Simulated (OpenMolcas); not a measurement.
**r2SCAN/aug-cc-pVDZ run of C2H5N (N-methylmethanimine)**

Aim: energy and forces of C2H5N (N-methylmethanimine). 

The results are computed with OpenMolcas 26.06.

**What was measured.**

From NIST CCCBDB, for the gas: dipole moment 1.53 D.

How close the calculation comes is told below.

### 1 The structure to begin with

C2H5N has 8 atoms, charge 0, and is taken as a singlet. As SMILES, `C=NC`. The coordinates come from a PBE0-D4/def2-TZVP relaxation.

Bond lengths: C1–N2 1.257 Å, N2–C3 1.439 Å, C1–H4 1.100 Å, C1–H5 1.090 Å, C3–H6 1.100 Å, C3–H7 1.093 Å, C3–H8 1.093 Å. Angles: C1–N2–C3 117.9°, N2–C1–H4 123.2°, N2–C1–H5 119.4°, N2–C3–H6 113.7°, N2–C3–H7 109.0°, N2–C3–H8 109.1°, H4–C1–H5 117.3°, H6–C3–H7 109.1°, H6–C3–H8 109.1°, H7–C3–H8 106.7°.

### 2 Energy and forces at r2SCAN/aug-cc-pVDZ

Contents of mol.inp:

```
>>> EXPORT MOLCAS_PRINT=2

&GATEWAY
  BASLIB=$CurrDir
  COORD
  8
  angstrom
  C       -0.710300       0.748600      -0.789300
  N        0.446000       0.313400      -0.558400
  C        0.623700      -0.564000       0.568100
  H       -1.585200       0.492200      -0.173900
  H       -0.872600       1.413800      -1.636900
  H       -0.302900      -0.759200       1.127700
  H        1.036200      -1.514100       0.218000
  H        1.365100      -0.130600       1.244700
  BASIS=aug-cc-pVDZ
  GROUP=NoSym

&SEWARD
  GRIDINPUT
  Grid=UltraFine
  End of Grid

&SCF
  KSDFT=2
  1.0 MGGA_X_R2SCAN
  1.0 MGGA_C_R2SCAN
  THRESHOLDS=1e-10 1e-07 1e-07 1e-05
  PRORBITALS=1 2

&ALASKA
```

The basis set aug-cc-pVDZ is read from a file made from the Basis Set Exchange's data (not shown).

On the command line:

```sh
$ export MOLCAS_MEM=1860
$ pymolcas mol.inp > mol.log
```

The log of the run:

```text
--- Start Module: gateway ---

                                              &GATEWAY

                       available to each process: 1.9 GB of memory, 1 thread

 Basis Set     1 Label: C.AUG-CC-PVDZ
 Basis set is read from library:.
 basistype.tbl is not found

 Basis Set     2 Label: N.AUG-CC-PVDZ
 Basis set is read from library:.
 basistype.tbl is not found

 Basis Set     3 Label: C.AUG-CC-PVDZ
 Basis set is read from library:.
 basistype.tbl is not found

 Basis Set     4 Label: H.AUG-CC-PVDZ
 Basis set is read from library:.
 basistype.tbl is not found

++    Symmetry information:
      ---------------------

                    Character Table for C1

                             E
                    a        1  x, y, xy, Rz, z, xz, Ry, yz, Rx, I
--

++    Basis set information:
      ----------------------

      Basis set label: C.AUG-CC-PVDZ.........

      Electronic valence basis set:
      ------------------
      Associated Effective Charge   6.000000 au
      Associated Actual Charge      6.000000 au
      Nuclear Model: Point charge

      Shell  nPrim  nBasis  Cartesian Spherical Contaminant
         s      10       4        X
         p       5       3        X
         d       2       2                 X

      Basis set label: N.AUG-CC-PVDZ.........

      Electronic valence basis set:
      ------------------
      Associated Effective Charge   7.000000 au
      Associated Actual Charge      7.000000 au
      Nuclear Model: Point charge

      Shell  nPrim  nBasis  Cartesian Spherical Contaminant
         s      10       4        X
         p       5       3        X
         d       2       2                 X

      Basis set label: C.AUG-CC-PVDZ.........

      Electronic valence basis set:
      ------------------
      Associated Effective Charge   6.000000 au
      Associated Actual Charge      6.000000 au
      Nuclear Model: Point charge

      Shell  nPrim  nBasis  Cartesian Spherical Contaminant
         s      10       4        X
         p       5       3        X
         d       2       2                 X

      Basis set label: H.AUG-CC-PVDZ.........

      Electronic valence basis set:
      ------------------
      Associated Effective Charge   1.000000 au
      Associated Actual Charge      1.000000 au
      Nuclear Model: Point charge

      Shell  nPrim  nBasis  Cartesian Spherical Contaminant
         s       5       3        X
         p       2       2        X
--

++    Molecular structure info:
      -------------------------

                    ************************************************
                    **** Cartesian Coordinates / bohr, angstrom ****
                    ************************************************

     Center  Label                x              y              z                     x              y              z
        1      C1              -1.342272       1.414649      -1.491561             -0.710300       0.748600      -0.789300
        2      N2               0.842818       0.592240      -1.055223              0.446000       0.313400      -0.558400
        3      C3               1.178622      -1.065806       1.073553              0.623700      -0.564000       0.568100
[... 4 lines of this table left out ...]
        8      H8               2.579665      -0.246798       2.352142              1.365100      -0.130600       1.244700

                    ***************************************
                    *    InterNuclear Distances / bohr    *
                    ***************************************

               1 C1            2 N2            3 C3            4 H4            5 H5            6 H6
    1 C1       0.000000
    2 N2       2.375156        0.000000
    3 C3       4.368910        2.719112        0.000000
    4 H4       2.078620        3.921163        4.834657        0.000000
    5 H5       2.059072        3.832348        6.271110        3.534098        0.000000
    6 H6       4.672756        4.032808        2.078564        4.184989        6.731644        0.000000
    7 H7       5.727063        3.914466        2.066134        6.281901        7.477389        3.375485
    8 H8       5.737251        3.915452        2.066031        6.297234        7.486772        3.375715

               7 H7            8 H8
    7 H7       0.000000
    8 H8       3.314496        0.000000

                    *******************************************
                    *    InterNuclear Distances / angstrom    *
                    *******************************************

               1 C1            2 N2            3 C3            4 H4            5 H5            6 H6
    1 C1       0.000000
    2 N2       1.256878        0.000000
    3 C3       2.311928        1.438892        0.000000
    4 H4       1.099958        2.074990        2.558390        0.000000
    5 H5       1.089614        2.027991        3.318529        1.870164        0.000000
    6 H6       2.472716        2.134070        1.099929        2.214601        3.562232        0.000000
    7 H7       3.030631        2.071446        1.093351        3.324239        3.956864        1.786230
    8 H8       3.036023        2.071968        1.093296        3.332353        3.961829        1.786351

               7 H7            8 H8
    7 H7       0.000000
    8 H8       1.753956        0.000000

[... 82 lines left out ...]
      Nuclear repulsion energy =   72.51325428
[... 59 lines left out ...]
++ Convergence information
                                   [...]      iterations: Energy and convergence statistics
[... 18 lines left out ...]
       Convergence after  14 Iterations
[... 3 lines left out ...]
 *                                             SCF/KS-DFT Program, Final results                                             *
 *                                                       Final Results                                                       *
[... 47 lines left out ...]
  Index Energy  Occupation Coefficients ...

    1  -14.1814    2.0000         24 N2     1s     ( 1.007),

    2  -10.0852    2.0000          1 C1     1s     ( 1.009),
[... 16 lines of this table left out ...]
    9   -0.4072    2.0000         31 N2     2py    ( 0.290),    54 C3     2py    ( 0.472),    57 C3     2pz    ( 0.350),    97 H7     1s     (-0.461),
                                 106 H8     1s     ( 0.458),

   10   -0.3479    2.0000          8 C1     2py    (-0.267),    11 C1     2pz    ( 0.342),    51 C3     2px    ( 0.528),    70 H4     1s     ( 0.279),
                                  79 H5     1s     (-0.415),    88 H6     1s     (-0.438),    97 H7     1s     ( 0.319),   106 H8     1s     ( 0.325),

[... 15 lines of this table left out ...]
   18    0.0618    0.0000         27 N2     1s     ( 2.518),    50 C3     1s     (-2.470),    72 H4     1s     (-4.674),    81 H5     1s     ( 4.124),
                                  90 H6     1s     ( 4.255),

   19    0.0703    0.0000         27 N2     1s     ( 3.773),    72 H4     1s     ( 3.443),    90 H6     1s     (-4.969),

   20    0.0907    0.0000         99 H7     1s     ( 2.667),   108 H8     1s     (-2.641),
[... 16 lines of this table left out ...]
   28    0.1587    0.0000          4 C1     1s     (-7.154),    50 C3     1s     ( 6.335),    53 C3     2px    (-4.671),    72 H4     1s     ( 4.153),
                                  90 H6     1s     (-6.123),

   29    0.1734    0.0000          4 C1     1s     (-11.81),

   30    0.1928    0.0000         27 N2     1s     (-6.840),    50 C3     1s     ( 6.185),

   31    0.2018    0.0000         10 C1     2py    (-1.117),    33 N2     2py    ( 2.036),    36 N2     2pz    ( 1.514),    98 H7     1s     ( 2.180),
                                 107 H8     1s     (-2.196),

   32    0.2111    0.0000         30 N2     2px    (-2.470),    50 C3     1s     (-2.098),    53 C3     2px    ( 2.548),    81 H5     1s     ( 1.812),
                                  90 H6     1s     ( 3.308),

   33    0.2613    0.0000          4 C1     1s     (-2.688),     7 C1     2px    (-3.259),    10 C1     2py    (-2.544),    13 C1     2pz    ( 4.435),
                                  27 N2     1s     ( 4.720),    72 H4     1s     (-4.703),    81 H5     1s     ( 4.801),

[... 29 lines of this table left out ...]
   44    0.4437    0.0000          3 C1     1s     (-5.246),     4 C1     1s     (-4.195),    50 C3     1s     (-7.225),    71 H4     1s     ( 4.040),
                                  89 H6     1s     ( 4.198),

--

++    Molecular charges:
      ------------------

      Mulliken charges per centre and basis function type
      ---------------------------------------------------

                C1      N2      C3      H4      H5      H6      H7      H8
      1s       3.0417  3.7501  2.9289  1.2567  1.2898  1.1748  1.1532  1.1547
      2px      0.8415  1.2376  0.7624  0.0039 -0.0040  0.0117 -0.0085 -0.0069
      2pz      0.6991  1.1781  0.7668 -0.0259 -0.0101 -0.0030  0.0121  0.0037
[... 8 lines of this table left out ...]
      N-E      0.6144 -0.3862  0.7734 -0.2268 -0.2812 -0.1756 -0.1584 -0.1597

      Total electronic charge=   24.000000

      Total            charge=   -0.000000
--

++    Molecular properties:
      ---------------------

      Charge (e):
                      =   -0.0000
      Dipole Moment (debye):
      Origin of the operator (angstrom)=    0.1125    0.1418   -0.2251
                   X= -1.1592E+00               Y= -3.4591E-01               Z=  8.1860E-01           Total=  1.4607E+00
      Quadrupole Moment (debye*angstrom):
      Origin of the operator (angstrom)=    0.1125    0.1418   -0.2251
                  XX= -1.9237E+01              XY= -1.4894E+00              XZ=  1.8170E+00              YY= -1.8951E+01
                  YZ= -7.6068E-01              ZZ= -1.9392E+01
      In traceless form (debye*angstrom)
                  XX= -6.5838E-02              XY= -2.2340E+00              XZ=  2.7254E+00              YY=  3.6374E-01
                  YZ= -1.1410E+00              ZZ= -2.9790E-01
--

--- Stop Module: scf /rc=_RC_ALL_IS_WELL_ ---
--- Module scf spent 1 minute 0 seconds ---

--- Start Module: alaska ---

                                              &ALASKA

                       available to each process: 1.9 GB of memory, 1 thread

                     Threshold for contributions to the gradient: 1.000E-07

                    ********************************************
                    * Symmetry Adapted Cartesian Displacements *
                    ********************************************

           Irreducible representation : a
           Basis function(s) of irrep: x, y, xy, Rz, z, xz, Ry, yz, Rx, I

 Basis Label        Type   Center Phase
   1   C1           x         1     1
   2   C1           y         1     1
   3   C1           z         1     1
   4   N2           x         2     1
   5   N2           y         2     1
   6   N2           z         2     1
   7   C3           x         3     1
   8   C3           y         3     1
   9   C3           z         3     1
  10   H4           x         4     1
  11   H4           y         4     1
  12   H4           z         4     1
  13   H5           x         5     1
  14   H5           y         5     1
  15   H5           z         5     1
  16   H6           x         6     1
  17   H6           y         6     1
  18   H6           z         6     1
  19   H7           x         7     1
  20   H7           y         7     1
  21   H7           z         7     1
  22   H8           x         8     1
  23   H8           y         8     1
  24   H8           z         8     1

                     No automatic utilization of translational and rotational invariance of the energy is employed.

 DFT contribution computed for a moving grid.

 Conventional ERI gradients!

 **************************************************
 *              Molecular gradients               *
 **************************************************

  Irreducible representation: a
 ------------------------------------------------------------------------------------------
                              X                       Y                       Z
 ------------------------------------------------------------------------------------------
  C1                1.26176664231163E-02   -5.05187167017773E-03    2.87982976581214E-03
  N2               -1.72330160033187E-02    2.69858595841288E-03    1.77788854237360E-03
  C3                2.02816766489811E-04    1.26439109324883E-03   -1.81387841260605E-03
[... 4 lines of this table left out ...]
  H8               -3.17650320758278E-03   -1.77422565790519E-03   -2.49369357865836E-03
 ------------------------------------------------------------------------------------------

--- Stop Module: alaska /rc=_RC_ALL_IS_WELL_ ---
--- Module alaska spent 9 seconds ---

.##################.
.# Happy landing! #.
.##################.

    Timing: Wall=74.06 User=69.42 System=4.62
```

It took 74 s on 1 thread of Arm Neoverse V2, shared host; peak memory 0.69 GiB.

### 3 Outcome

At r2SCAN/aug-cc-pVDZ:

| quantity | value |
| --- | --- |
| total energy | -133.87008 Eh |
| dipole moment | 1.46 D |
| HOMO energy | -6.18 eV |
| LUMO energy | -1.24 eV |
| HOMO–LUMO gap | 4.95 eV |
| largest force on an atom | 0.902 eV/Å |

Mulliken charges run from -0.39 on N2 to +0.77 on C3; in a basis this large or diffuse they mean little. The largest force is 0.90 eV/Å: the shape isn't a stationary point for this species at this level. Experiment gives 1.53 D for the dipole moment (NIST CCCBDB), so the computed value is 0.07 D (5 %) too low.
